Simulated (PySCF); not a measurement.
# BCl (SMILES [B]Cl) at CAM-B3LYP/ANO-RCC-VTZP (sfX2C)

What is the vertical ionisation energy of BCl at CAM-B3LYP/ANO-RCC-VTZP (sfX2C)? Input form: a Python script.

The results are computed with PySCF 2.14.0.

## Step 1: The molecule

BCl: 2 atoms, total charge 0, spin state singlet. SMILES: `[B]Cl`. The shape is that of a PBE0-D4/def2-TZVP optimisation.

Bond lengths: B1–Cl2 1.718 Å.

## Step 2: The energy at CAM-B3LYP/ANO-RCC-VTZP (sfX2C)

run.py reads:

```python
# BCl
from pyscf import gto, dft

mol = gto.M(
    atom='''
B      0.000000     0.000000    -0.069660
Cl     0.000000     0.000000     1.648190
''',
    max_memory=1860,
    verbose=4,
    basis='ano-rcc-vtzp',
)

ks = dft.RKS(mol, xc='cam-b3lyp')
ks = ks.x2c()
ks.grids.level = 4
ks.conv_tol = 1e-10
ks.kernel()
if not ks.converged:
    ks = ks.newton().run(ks.mo_coeff, ks.mo_occ)

e_tot = ks.e_tot
print(f'total energy: {e_tot:.8f} hartree')
```

On the command line:

```console
OMP_NUM_THREADS=1 python run.py
```

What it wrote:

```text
PySCF version 2.14.0

[INPUT] num. atoms = 2
[INPUT] num. electrons = 22
[INPUT] charge = 0
[INPUT] spin (= nelec alpha-beta = 2S) = 0
[INPUT] symmetry False subgroup None
[INPUT] Mole.unit = angstrom
[INPUT] Symbol           X                Y                Z      unit          X                Y                Z       unit  Magmom
[INPUT]  1 B      0.000000000000   0.000000000000  -0.069660000000 AA    0.000000000000   0.000000000000  -0.131638321837 Bohr   0.0
[INPUT]  2 Cl     0.000000000000   0.000000000000   1.648190000000 AA    0.000000000000   0.000000000000   3.114627701247 Bohr   0.0

nuclear repulsion = 26.183929288471
number of shells = 8
number of NR pGTOs = 193
number of NR cGTOs = 64
basis = ano-rcc-vtzp
ecp = {}

******** <class 'pyscf.x2c.sfx2c1e.sfX2C1eRKS'> ********
method = sfX2C1eRKS
initial guess = minao
damping factor = 0
level_shift factor = 0
DIIS = <class 'pyscf.scf.diis.CDIIS'>
diis_start_cycle = 1
diis_space = 8
diis_damp = 0
SCF conv_tol = 1e-10
SCF conv_tol_grad = None
SCF max_cycles = 50
direct_scf = True
direct_scf_tol = 1e-13
XC library pyscf.dft.libxc version 7.0.0
    S. Lehtola, C. Steigemann, M. J.T. Oliveira, and M. A.L. Marques.,  SoftwareX 7, 1–5 (2018)
XC functionals = cam-b3lyp
    T. Yanai, D. P. Tew, and N. C. Handy.,  Chem. Phys. Lett. 393, 51 (2004)
radial grids:
    Treutler-Ahlrichs [JCP 102, 346 (1995); DOI:10.1063/1.469408] (M4) radial grids

becke partition: Becke, JCP 88, 2547 (1988); DOI:10.1063/1.454033
pruning grids: <function nwchem_prune>
grids dens level: 4
symmetrized grids: False
atomic radii adjust function: <function treutler_atomic_radii_adjust>
small_rho_cutoff = 0

******** <class 'pyscf.x2c.sfx2c1e.SpinFreeX2CHelper'> ********
approx = 1e
xuncontract = 1
Set gradient conv threshold to 1e-05
Initial guess from minao.
tot grids = 56800
init E= -486.52664371964
  HOMO = -0.261681789368211  LUMO = -0.041956417078099  gap/eV = 5.97903
cycle= 1 E= -486.416028809792  delta_E= 0.111  |g|= 0.228  |ddm|= 1.67
  HOMO = -0.352235216761148  LUMO = -0.0470438611380639  gap/eV = 8.30468
cycle= 2 E= -486.414979529989  delta_E= 0.00105  |g|= 0.258  |ddm|= 0.631
  HOMO = -0.324978977515391  LUMO = -0.0235595777897469  gap/eV = 8.20204
cycle= 3 E= -486.43386459117  delta_E= -0.0189  |g|= 0.00965  |ddm|= 0.261
  HOMO = -0.323347711499  LUMO = -0.021094382676457  gap/eV = 8.22473
cycle= 4 E= -486.433927737334  delta_E= -6.31e-05  |g|= 0.00274  |ddm|= 0.0372
  HOMO = -0.32400975581279  LUMO = -0.0218070341173253  gap/eV = 8.22335
cycle= 5 E= -486.433933604184  delta_E= -5.87e-06  |g|= 0.000752  |ddm|= 0.013
  HOMO = -0.323847514742875  LUMO = -0.0216868514753208  gap/eV = 8.22221
cycle= 6 E= -486.433933882103  delta_E= -2.78e-07  |g|= 0.00023  |ddm|= 0.00179
  HOMO = -0.323863386848494  LUMO = -0.0217141870897216  gap/eV = 8.22190
cycle= 7 E= -486.433933908504  delta_E= -2.64e-08  |g|= 4.24e-05  |ddm|= 0.000502
  HOMO = -0.323873519925986  LUMO = -0.0217190124734815  gap/eV = 8.22204
cycle= 8 E= -486.433933909467  delta_E= -9.63e-10  |g|= 4.85e-06  |ddm|= 9.84e-05
  HOMO = -0.323872890216322  LUMO = -0.0217179318547982  gap/eV = 8.22206
cycle= 9 E= -486.433933909488  delta_E= -2.13e-11  |g|= 9.12e-07  |ddm|= 1.7e-05
  HOMO = -0.323873082257206  LUMO = -0.0217181455543465  gap/eV = 8.22205
Extra cycle  E= -486.433933909489  delta_E= -5.68e-13  |g|= 6.57e-07  |ddm|= 2.61e-06
converged SCF energy = -486.433933909489
total energy: -486.43393391 hartree
```

Wall time 22 s (1 thread of Arm Neoverse V2, shared host); peak memory 0.28 GiB.

## Step 3: The doublet cation at the same level

calc.py reads:

```python
from pyscf import gto, dft

mol = gto.Mole()
mol.atom = [
    ('B', (-0.000000, -0.000000, -0.069660)),
    ('Cl', (0.000000, 0.000000, 1.648190)),
]
mol.max_memory = 1860
mol.verbose = 4
mol.spin = 1
mol.basis = 'ano-rcc-vtzp'
mol.charge = 1
mol.build()

myscf = dft.UKS(mol, xc='cam-b3lyp')
myscf = myscf.x2c()
myscf.grids.level = 4
myscf.conv_tol = 1e-10
myscf.kernel()
if not myscf.converged:
    myscf = myscf.newton().run(myscf.mo_coeff, myscf.mo_occ)

e_final = myscf.e_tot
print('E = %.10f Eh' % e_final)
```

On the command line:

```console
OMP_NUM_THREADS=1 python calc.py
```

What it wrote:

```text
PySCF version 2.14.0

[INPUT] num. atoms = 2
[INPUT] num. electrons = 21
[INPUT] charge = 1
[INPUT] spin (= nelec alpha-beta = 2S) = 1
[INPUT] symmetry False subgroup None
[INPUT] Mole.unit = angstrom
[INPUT] Symbol           X                Y                Z      unit          X                Y                Z       unit  Magmom
[INPUT]  1 B      0.000000000000   0.000000000000  -0.069660000000 AA    0.000000000000   0.000000000000  -0.131638321837 Bohr   0.0
[INPUT]  2 Cl     0.000000000000   0.000000000000   1.648190000000 AA    0.000000000000   0.000000000000   3.114627701247 Bohr   0.0

nuclear repulsion = 26.183929288471
number of shells = 8
number of NR pGTOs = 193
number of NR cGTOs = 64
basis = ano-rcc-vtzp
ecp = {}

[... 38 lines left out ...]
WARN: HOMO -0.261681789368209 >= LUMO -0.261681789368208
[... 50 lines left out ...]
converged SCF energy = -486.063278843137  <S^2> = 0.75540378  2S+1 = 2.0053965
E = -486.0632788431 Eh
```

It took 29 s on 1 thread of Arm Neoverse V2, shared host; peak memory 0.29 GiB.

## Step 4: Results

At CAM-B3LYP/ANO-RCC-VTZP (sfX2C):

| quantity | value |
| --- | --- |
| singlet BCl: total energy | -486.43393 Eh |
| singlet BCl: dipole moment | 1.52 D |
| singlet BCl: HOMO energy | -8.81 eV |
| singlet BCl: LUMO energy | -0.59 eV |
| singlet BCl: HOMO–LUMO gap | 8.22 eV |
| doublet cation: total energy | -486.06328 Eh |
| doublet cation: HOMO energy (highest over α and β) | -19.14 eV |
| doublet cation: LUMO energy (lowest over α and β) | -11.32 eV |
| doublet cation: ⟨S²⟩ | 0.755 |
| vertical ionisation energy (to the doublet cation) | 10.086 eV |

In words: Removing an electron at fixed nuclei costs 10.09 eV (973 kJ/mol). −ε(HOMO) before ionisation, 8.81 eV, is 1.27 eV below this ionisation energy.
